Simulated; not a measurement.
# B2H2 (triplet): one geometry, many settings at distance B1–B2 = 1.767 Å

What do other methods and options give for B2H2 (triplet) at this geometry, and how long do they take?

Method: the settings change from run to run; program: unnamed code, Gaussian basis.

11 further runs of the same task are left out: 10 that didn't finish, 1 set aside as unsound or not needed.

## Step 1: The geometry

The geometry derives from a PBE0/def2-TZVP stationary point (not a proven minimum). One bond is set to the value named and the two fragments are kept rigid.

4 atoms, charge 0, spin multiplicity 3.

Atoms are counted from 1 here; the program's logs count them from 0.

Bond lengths: B1–B2 1.767 Å, B1–H3 1.197 Å, B1–H4 1.197 Å. Angles: B2–B1–H3 118.9°, B2–B1–H4 118.9°, H3–B1–H4 122.2°.

## Step 2: CASSCF(8,5)/STO-3G

Contents of in.yaml:

```yaml
crystal:
  periodic: [false, false, false]
  atoms:
    - {symbol: B, position_ang: [0.000000, 0.000000, 0.758830]}
    - {symbol: B, position_ang: [0.000000, 0.000000, -1.008170]}
    - {symbol: H, position_ang: [0.000000, 1.047868, 1.337192]}
    - {symbol: H, position_ang: [0.000000, -1.047868, 1.337192]}
basis:
  gaussian: {orbitals: STO-3G}
magnetization: {spin_polarized: false, initial_magnetization: 2}
correlation: {active_space: {window: {electrons: 8, orbitals: 5}}}
accuracy: high
```

The run is started by

```console
dft run in.yaml --threads 1 --pin off --events-out ev --progress --plain --max-ram 2393MiB
```

Standard output:

```text
Functional definition: HF
  name "HF"
  cite "Fock, Z. Phys. 61, 126 (1930) doi:10.1007/BF01340294"
  parent pbe
  exchange = exact_x
  correlation = 0
188 factors; integrals over basis functions are off by at most 4.9e-9 eV
mean field evaluation 1: about -1350.6081 eV, gradient 1.1e1 eV
mean field evaluation 2: about -1350.6205 eV, gradient 1.0e1 eV
mean field evaluation 4: about -1352.1222 eV, gradient 2.6e0 eV
mean field evaluation 8: about -1352.5653 eV, gradient 1.5e-1 eV
mean field evaluation 16: about -1352.5637 eV, gradient 2.5e-8 eV
mean field evaluation 32: about -1352.5632 eV, gradient 2.5e-1 eV
mean field -1352.56367253 eV, -49.7057981648 hartree, gradient 2.5e-8 eV, S^2 2.000000; 7 other end points of the search recorded, 0 dependent functions left out
reference -1352.56367253 eV, -49.7057981648 hartree; 7, 5 occupied and 5, 7 virtual orbitals, 188 factors
state -1352.56367253 eV, -49.7057981648 hartree
Total energy: -1352.56367253 eV, -49.7057981648 hartree
```

Run time: 0.15 s. Hardware: 1 thread of Arm Neoverse V1, shared host.

From the report: 25 determinants; active occupations 2.00, 2.00, 2.00, 1.00, 1.00. With so small a space the active step adds no correlation: the energy is the mean field's.

## Step 3: BCCD(T) on UHF/STO-3G

in.yaml, as its differences from that of step 2:

```diff
@@ -9,4 +9,4 @@
   gaussian: {orbitals: STO-3G}
-magnetization: {spin_polarized: false, initial_magnetization: 2}
-correlation: {active_space: {window: {electrons: 8, orbitals: 5}}}
-accuracy: high
+magnetization: {spin_polarized: true, initial_magnetization: 2}
+correlation: {method: bccd_t, electrons: outside_noble_gas}
+output: {forces: true}
```

Same command.

Standard output, cut to the lines that bear on the results:

```text
Functional definition: HF
  name "HF"
  cite "Fock, Z. Phys. 61, 126 (1930) doi:10.1007/BF01340294"
  parent pbe
[...]
153 factors; integrals over basis functions are off by at most 1.7e-4 eV
[...]
mean field -1352.56732689 eV, -49.7059324601 hartree, gradient 2.1e-6 eV, S^2 2.000643; 9 other end points of the search recorded, 0 dependent functions left out
determinant -1352.56732689 eV, -49.7059324601 hartree, with singles and doubles -1354.69402754 eV, -49.7840872675 hartree
determinant -1351.67243047 eV, -49.6730456231 hartree, with singles and doubles -1353.38256302 eV, -49.7358918353 hartree
determinant -1349.22268052 eV, -49.5830189732 hartree, with singles and doubles -1351.30752498 eV, -49.6596355938 hartree
2 core orbitals not correlated: weight in the atoms' cores, before any rotation towards them, 1.000 or more for the frozen orbitals, at most 0.000 for the correlated occupied ones
reference -1352.56732689 eV, -49.7059324601 hartree; 5, 3 occupied and 5, 7 virtual orbitals, 153 factors
second order -1.36429078 eV of doubles, -0.00000000 eV of singles
cycle   1  -2.13595650 eV  change   -9.3e-3 eV  update   1.4e-2
[...]
cycle  12  -2.12646301 eV  change   -3.1e-7 eV  update   2.6e-7
perturbative correction -0.03914523 eV, -0.0014385608 hartree
[...]
Total energy: -1354.73293513 eV, -49.7855170950 hartree
Atom 0 at     0.000000     0.000000     0.758830 Å, force     0.000000     0.000000    -3.291343 eV/Å
Atom 1 at     0.000000     0.000000    -1.008170 Å, force    -0.000000    -0.000000     3.687561 eV/Å
Atom 2 at     0.000000     1.047868     1.337192 Å, force     0.000000    -0.360749    -0.198109 eV/Å
Atom 3 at     0.000000    -1.047868     1.337192 Å, force    -0.000000     0.360749    -0.198109 eV/Å
Dipole moment:     0.000000     0.000000    -0.292353 e Å
```

It took 0.45 s on 1 thread of Arm Neoverse V1, shared host.

From the report: ⟨S²⟩ of the determinant 2.001 (pure triplet: 2.00); correlation -2.1656 eV; largest double amplitude 0.11.

## Step 4: BCCD(T) on ROHF/6-31G

in.yaml, as its differences from that of step 3:

```diff
@@ -8,5 +8,5 @@
 basis:
-  gaussian: {orbitals: STO-3G}
-magnetization: {spin_polarized: true, initial_magnetization: 2}
-correlation: {method: bccd_t, electrons: outside_noble_gas}
+  gaussian: {orbitals: 6-31G}
+magnetization: {spin_polarized: false, initial_magnetization: 2}
+correlation: {method: bccd_t, electrons: all, diis_vectors: 12}
 output: {forces: true}
```

The command is unchanged.

Standard output, cut to the lines that bear on the results:

```text
Functional definition: HF
  name "HF"
  cite "Fock, Z. Phys. 61, 126 (1930) doi:10.1007/BF01340294"
  parent pbe
[...]
316 factors; integrals over basis functions are off by at most 2.6e-4 eV
[...]
mean field -1370.44789663 eV, -50.3630312782 hartree, gradient 2.1e-6 eV, S^2 2.000000; 5 other end points of the search recorded, 0 dependent functions left out
[...]
determinant -1370.44789663 eV, -50.3630312782 hartree, with singles and doubles -1373.28522326 eV, -50.4673011086 hartree
determinant -1369.47469303 eV, -50.3272667056 hartree, with singles and doubles -1371.97828272 eV, -50.4192719298 hartree
determinant -1367.21531732 eV, -50.2442361798 hartree, with singles and doubles -1370.54753088 eV, -50.3666927694 hartree
reference -1370.44789663 eV, -50.3630312782 hartree; 7, 5 occupied and 15, 17 virtual orbitals, 316 factors
second order -2.08106537 eV of doubles, -0.00995675 eV of singles
cycle   1  -2.84223091 eV  change   -4.9e-3 eV  update   1.1e-2
[...]
cycle  12  -2.83671874 eV  change   -2.8e-7 eV  update   3.5e-7
perturbative correction -0.08292641 eV, -0.0030474893 hartree
[...]
Total energy: -1373.36754178 eV, -50.4703262583 hartree
Atom 0 at     0.000000     0.000000     0.758830 Å, force    -0.000000     0.000000    -2.171539 eV/Å
Atom 1 at     0.000000     0.000000    -1.008170 Å, force    -0.000000    -0.000000     2.154135 eV/Å
Atom 2 at     0.000000     1.047868     1.337192 Å, force    -0.000000     0.226777     0.008702 eV/Å
Atom 3 at     0.000000    -1.047868     1.337192 Å, force    -0.000000    -0.226777     0.008702 eV/Å
Dipole moment:    -0.000000     0.000000    -0.142317 e Å
```

Run time: 1.4 s. Hardware: 1 thread of Arm Neoverse V1, shared host.

From the report: correlation -2.9196 eV; largest double amplitude 0.09.

## Step 5: MRCISD+Q(relaxed)(8,6)/6-31G

in.yaml, as its differences from that of step 4:

```diff
@@ -10,3 +10,2 @@
 magnetization: {spin_polarized: false, initial_magnetization: 2}
-correlation: {method: bccd_t, electrons: all, diis_vectors: 12}
-output: {forces: true}
+correlation: {method: fic_mrcisd_q_relaxed, electrons: outside_noble_gas, active_space: {window: {electrons: 8, orbitals: 6}}}
```

The command is unchanged.

Standard output, cut to the lines that bear on the results:

```text
Functional definition: HF
  name "HF"
  cite "Fock, Z. Phys. 61, 126 (1930) doi:10.1007/BF01340294"
  parent pbe
[...]
316 factors; integrals over basis functions are off by at most 2.6e-4 eV
[...]
mean field -1370.44789663 eV, -50.3630312782 hartree, gradient 2.1e-6 eV, S^2 2.000000; 4 other end points of the search recorded, 0 dependent functions left out
reference -1370.44789663 eV, -50.3630312782 hartree; 7, 5 occupied and 15, 17 virtual orbitals, 316 factors
state -1370.77358917 eV, -50.3750002581 hartree
contracted CI cycle   1: correlation -0.00000000 eV, -0.0000000000 hartree, residual 1.02e1 eV
contracted CI cycle   2: correlation -2.12479312 eV, -0.0780847069 hartree, residual 2.69e0 eV
contracted CI cycle   3: correlation -2.30607421 eV, -0.0847466640 hartree, residual 1.06e0 eV
contracted CI cycle   4: correlation -2.33944416 eV, -0.0859729873 hartree, residual 5.14e-1 eV
[...]
contracted CI cycle   7: correlation -2.47245398 eV, -0.0908610077 hartree, residual 2.92e-2 eV
contracted CI cycle   8: correlation -2.47247382 eV, -0.0908617369 hartree, residual 9.35e-3 eV
contracted CI cycle   9: correlation -2.47247571 eV, -0.0908618066 hartree, residual 2.94e-3 eV
contracted CI cycle  10: correlation -2.47247594 eV, -0.0908618150 hartree, residual 1.01e-3 eV
contracted CI cycle  11: correlation -2.47247597 eV, -0.0908618160 hartree, residual 3.79e-4 eV
state -1370.66240155 eV, -50.3709141888 hartree; corrected -1373.31363859 eV, -50.4683453526 hartree
state -1370.66240155 eV, -50.3709141888 hartree; corrected -1373.31363859 eV, -50.4683453526 hartree
the orbitals are reached from a further start. From the first start the search ends at -1370.77358846 eV, -50.3750002323 hartree
WARN: the results are in doubt because another end's mean lies 0.111 eV lower, and its corrected mean 0.008 eV higher
Total energy: -1373.31363859 eV, -50.4683453526 hartree
In doubt: another end's mean lies 0.111 eV lower, and its corrected mean 0.008 eV higher
```

Run time: 1.3 s. Hardware: 1 thread of Arm Neoverse V1, shared host.

From the report: 48 determinants; active occupations 2.00, 2.00, 1.98, 1.00, 0.99, 0.02. Mind the lines of doubt at the end of the log.

## Step 6: CISD/def2-SVP

in.yaml, as its differences from that of step 5:

```diff
@@ -8,4 +8,5 @@
 basis:
-  gaussian: {orbitals: 6-31G}
+  gaussian: {orbitals: def2-SVP}
 magnetization: {spin_polarized: false, initial_magnetization: 2}
-correlation: {method: fic_mrcisd_q_relaxed, electrons: outside_noble_gas, active_space: {window: {electrons: 8, orbitals: 6}}}
+correlation: {active_space: {ras: {orbitals: [3, 2, 31], electrons: 8, max_holes: 2, max_particles: 2}, fixed_orbitals: true}}
+accuracy: high
```

Launched as before.

Standard output:

```text
Functional definition: HF
  name "HF"
  cite "Fock, Z. Phys. 61, 126 (1930) doi:10.1007/BF01340294"
  parent pbe
  exchange = exact_x
  correlation = 0
838 factors; integrals over basis functions are off by at most 3.0e-9 eV
mean field evaluation 1: about -1367.8133 eV, gradient 1.2e1 eV
mean field evaluation 2: about -1367.8150 eV, gradient 1.2e1 eV
mean field evaluation 4: about -1369.4185 eV, gradient 2.5e0 eV
mean field evaluation 8: about -1369.7656 eV, gradient 1.1e-1 eV
mean field evaluation 16: about -1368.1708 eV, gradient 6.2e0 eV
mean field evaluation 32: about -1369.6795 eV, gradient 1.3e0 eV
mean field -1369.76606978 eV, -50.3379746036 hartree, gradient 2.6e-8 eV, S^2 2.000000; 6 other end points of the search recorded, 0 dependent functions left out
reference -1369.76606978 eV, -50.3379746036 hartree; 7, 5 occupied and 31, 33 virtual orbitals, 838 factors
state -1373.72543148 eV, -50.4834784623 hartree
Total energy: -1373.72543148 eV, -50.4834784623 hartree
```

Run time: 1.5 s. Hardware: 1 thread of Arm Neoverse V1, shared host.

From the report: 20,772 determinants.

## Step 7: CASSCF(6,7)/6-31G

Contents of in.yaml:

```yaml
crystal:
  periodic: [false, false, false]
  atoms:
    - {symbol: B, position_ang: [0.000000, 0.000000, 0.758830]}
    - {symbol: B, position_ang: [0.000000, 0.000000, -1.008170]}
    - {symbol: H, position_ang: [0.000000, 1.047868, 1.337192]}
    - {symbol: H, position_ang: [0.000000, -1.047868, 1.337192]}
basis:
  gaussian: {orbitals: 6-31G}
magnetization: {spin_polarized: false, initial_magnetization: 2}
correlation: {active_space: {window: {electrons: 6, orbitals: 7}, states: [{multiplicity: 3, weights: [1, 1, 1]}, {multiplicity: 5, weights: [1]}]}}
scf: {lower_state_search: light}
```

Same command.

Standard output:

```text
Functional definition: HF
  name "HF"
  cite "Fock, Z. Phys. 61, 126 (1930) doi:10.1007/BF01340294"
  parent pbe
  exchange = exact_x
  correlation = 0
505 factors; integrals over basis functions are off by at most 1.7e-7 eV
mean field evaluation 1: about -1368.6927 eV, gradient 1.1e1 eV
mean field evaluation 2: about -1368.6922 eV, gradient 1.1e1 eV
mean field evaluation 4: about -1370.1238 eV, gradient 2.4e0 eV
mean field evaluation 8: about -1370.4481 eV, gradient 3.8e-2 eV
mean field evaluation 16: about -1370.4477 eV, gradient 2.0e-1 eV
mean field -1370.44793167 eV, -50.3630325660 hartree, gradient 2.1e-6 eV, S^2 2.000000; 4 other end points of the search recorded, 0 dependent functions left out
reference -1370.44793167 eV, -50.3630325660 hartree; 7, 5 occupied and 15, 17 virtual orbitals, 505 factors
state -1371.34472152 eV, -50.3959889851 hartree
state -1370.37974793 eV, -50.3605268597 hartree
state -1368.56519225 eV, -50.2938431685 hartree
state -1366.83678476 eV, -50.2303253647 hartree
Total energy: -1369.28161162 eV, -50.3201710945 hartree
```

It took 4.7 s on 1 thread of Arm Neoverse V1, shared host.

From the report: 1,225 determinants; active occupations (of the averaged states) 1.98, 1.70, 0.78, 0.76, 0.75, 0.02, 0.01.

## Step 8: CASCI(4,6)/6-31G

in.yaml, as its differences from that of step 7:

```diff
@@ -10,3 +10,2 @@
 magnetization: {spin_polarized: false, initial_magnetization: 2}
-correlation: {active_space: {window: {electrons: 6, orbitals: 7}, states: [{multiplicity: 3, weights: [1, 1, 1]}, {multiplicity: 5, weights: [1]}]}}
-scf: {lower_state_search: light}
+correlation: {active_space: {window: {electrons: 4, orbitals: 6}, fixed_orbitals: true, states: [{multiplicity: 3, weights: [1, 1]}, {multiplicity: 5, weights: [1]}], root: 0}}
```

The command is unchanged.

Standard output:

```text
Functional definition: HF
  name "HF"
  cite "Fock, Z. Phys. 61, 126 (1930) doi:10.1007/BF01340294"
  parent pbe
  exchange = exact_x
  correlation = 0
505 factors; integrals over basis functions are off by at most 1.7e-7 eV
mean field evaluation 1: about -1368.6927 eV, gradient 1.1e1 eV
mean field evaluation 2: about -1368.6922 eV, gradient 1.1e1 eV
mean field evaluation 4: about -1370.1238 eV, gradient 2.4e0 eV
mean field evaluation 8: about -1370.4481 eV, gradient 3.8e-2 eV
mean field evaluation 16: about -1370.4477 eV, gradient 2.0e-1 eV
mean field -1370.44793167 eV, -50.3630325660 hartree, gradient 2.1e-6 eV, S^2 2.000000; 4 other end points of the search recorded, 0 dependent functions left out
reference -1370.44793167 eV, -50.3630325660 hartree; 7, 5 occupied and 15, 17 virtual orbitals, 505 factors
state -1370.53320573 eV, -50.3661663298 hartree
state -1369.03833664 eV, -50.3112309040 hartree
state -1363.83520207 eV, -50.1200192352 hartree
Total energy: -1370.53320573 eV, -50.3661663298 hartree
```

Wall time 0.18 s (1 thread of Arm Neoverse V1, shared host).

From the report: 56 determinants; active occupations (of the averaged states) 1.66, 1.00, 0.67, 0.59, 0.07, 0.00.

## Step 9: MP2 on ROHF/cc-pVDZ

Contents of in.yaml:

```yaml
crystal:
  periodic: [false, false, false]
  atoms:
    - {symbol: B, position_ang: [0.000000, 0.000000, 0.758830]}
    - {symbol: B, position_ang: [0.000000, 0.000000, -1.008170]}
    - {symbol: H, position_ang: [0.000000, 1.047868, 1.337192]}
    - {symbol: H, position_ang: [0.000000, -1.047868, 1.337192]}
basis:
  gaussian: {orbitals: cc-pVDZ}
magnetization: {spin_polarized: false, initial_magnetization: 2}
correlation: {method: mp2, electrons: all}
scf: {lower_state_search: off}
```

Same command.

Standard output:

```text
Functional definition: HF
  name "HF"
  cite "Fock, Z. Phys. 61, 126 (1930) doi:10.1007/BF01340294"
  parent pbe
  exchange = exact_x
  correlation = 0
these checks for a lower state are left out or cut short: stability, starts, cluster_reference, orbital_swaps, neighbouring_geometries, increment
350 factors; integrals over basis functions are off by at most 8.1e-4 eV
mean field evaluation 1: about -1369.0979 eV, gradient 1.2e1 eV
mean field evaluation 2: about -1369.0988 eV, gradient 1.2e1 eV
mean field evaluation 4: about -1370.6475 eV, gradient 2.5e0 eV
mean field evaluation 8: about -1370.9713 eV, gradient 1.3e-1 eV
mean field -1370.97181114 eV, -50.3822847814 hartree, gradient 3.4e-6 eV, S^2 2.000000; 0 other end points of the search recorded, 0 dependent functions left out
reference -1370.97181114 eV, -50.3822847814 hartree; 7, 5 occupied and 31, 33 virtual orbitals, 350 factors
second order -3.35184665 eV of doubles, -0.03329212 eV of singles
Total energy: -1374.35694991 eV, -50.5066863367 hartree
Checks for a lower state left out: stability, starts, cluster_reference, orbital_swaps, neighbouring_geometries, increment
```

Run time: 0.12 s. Hardware: 1 thread of Arm Neoverse V1, shared host.

## Step 10: CISD/6-31G

in.yaml, as its differences from that of step 9:

```diff
@@ -8,5 +8,4 @@
 basis:
-  gaussian: {orbitals: cc-pVDZ}
+  gaussian: {orbitals: 6-31G}
 magnetization: {spin_polarized: false, initial_magnetization: 2}
-correlation: {method: mp2, electrons: all}
-scf: {lower_state_search: off}
+correlation: {active_space: {ras: {orbitals: [5, 2, 15], electrons: 12, max_holes: 2, max_particles: 2}, fixed_orbitals: true}}
```

Same command.

Standard output:

```text
Functional definition: HF
  name "HF"
  cite "Fock, Z. Phys. 61, 126 (1930) doi:10.1007/BF01340294"
  parent pbe
  exchange = exact_x
  correlation = 0
316 factors; integrals over basis functions are off by at most 2.6e-4 eV
mean field evaluation 1: about -1368.6927 eV, gradient 1.1e1 eV
mean field evaluation 2: about -1368.6922 eV, gradient 1.1e1 eV
mean field evaluation 4: about -1370.1238 eV, gradient 2.4e0 eV
mean field evaluation 8: about -1370.4481 eV, gradient 3.8e-2 eV
mean field evaluation 16: about -1370.4475 eV, gradient 2.5e-1 eV
mean field -1370.44789663 eV, -50.3630312782 hartree, gradient 2.1e-6 eV, S^2 2.000000; 4 other end points of the search recorded, 0 dependent functions left out
reference -1370.44789663 eV, -50.3630312782 hartree; 7, 5 occupied and 15, 17 virtual orbitals, 316 factors
state -1373.15655377 eV, -50.4625725920 hartree
Total energy: -1373.15655377 eV, -50.4625725920 hartree
```

Wall time 1 s (1 thread of Arm Neoverse V1, shared host).

From the report: 13,880 determinants.

## Step 11: The runs in one table

Where basis and cores are those of an earlier FCI/6-31G run (-1373.3365 eV), and the state is the same kind, the miss against it is given. † marks a result that the program doubts.

| level | correlated | functions | energy (eV) | from FCI (meV) | time |
| --- | --- | --- | --- | --- | --- |
| CASSCF(8,5)/STO-3G |  | 12 | -1352.5637 |  | 0.15 s |
| BCCD(T) on UHF/STO-3G | outside noble gas | 12 | -1354.7329 |  | 0.45 s |
| BCCD(T) on ROHF/6-31G | all | 22 | -1373.3675 |  | 1.4 s |
| MRCISD+Q(relaxed)(8,6)/6-31G † | outside noble gas | 22 | -1373.3136 | 22.9 | 1.3 s |
| CISD/def2-SVP | valence | 38 | -1373.7254 |  | 1.5 s |
| CASSCF(6,7)/6-31G (mean of several states) |  | 22 | -1369.2816 |  | 4.7 s |
| CASCI(4,6)/6-31G (lowest root of an average) |  | 22 | -1370.5332 |  | 0.18 s |
| MP2 on ROHF/cc-pVDZ | all | 38 | -1374.3569 |  | 0.12 s |
| CISD/6-31G | all | 22 | -1373.1566 |  | 1 s |

## Step 12: Summary of results

```
quantity                                              value
    runs                                                  9
quickest                        MP2 on ROHF/cc-pVDZ, 0.12 s
 slowest  CASSCF(6,7)/6-31G (mean of several states), 4.7 s
```

What this shows: Total energies in different bases, with other cores or another treatment of relativity can't be set against each other. CASSCF(6,7)/6-31G (mean of several states) took 39 times as long as MP2 on ROHF/cc-pVDZ; the jobs differ in more than the method.
